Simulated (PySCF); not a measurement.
## Working out the ionisation energy of C

C [He] 2s2 2p2 (3P) → C+ [He] 2s2 2p1 (2P). Computed with PySCF 2.14 in x2c-QZVPPall with one added diffuse shell each of s, p, d, f type (8s5p4d3f1g, 73 functions), with the spin-free X2C one-electron Hamiltonian (Gaussian nucleus). Frozen: nothing. Energies in hartree (1 hartree = 27.21139 eV):

| part | C (lower) | C+ (upper) |
| --- | --- | --- |
| UHF | -37.708649 | -37.311883 |
| CCSD correlation | -0.112077 | -0.097303 |
| (T) | -0.002591 | -0.001559 |

Task: What does Hartree-Fock give?

Result: (-37.311883) − (-37.708649) = 0.396766 hartree = 10.797 eV.

Task: What do CCSD and CCSD(T) give?

Result: The CCSD correlation energies differ by 0.014774 hartree = 0.402 eV and the triples by 0.001032 hartree = 0.028 eV, so CCSD gives 11.199 eV and CCSD(T) 11.227 eV.

Measured between the centres of the two terms (NIST): 11.262 eV, so CCSD(T) (valence and next inner shell) is off by -0.035 eV.

What remains against the reference includes basis incompleteness and higher excitations.
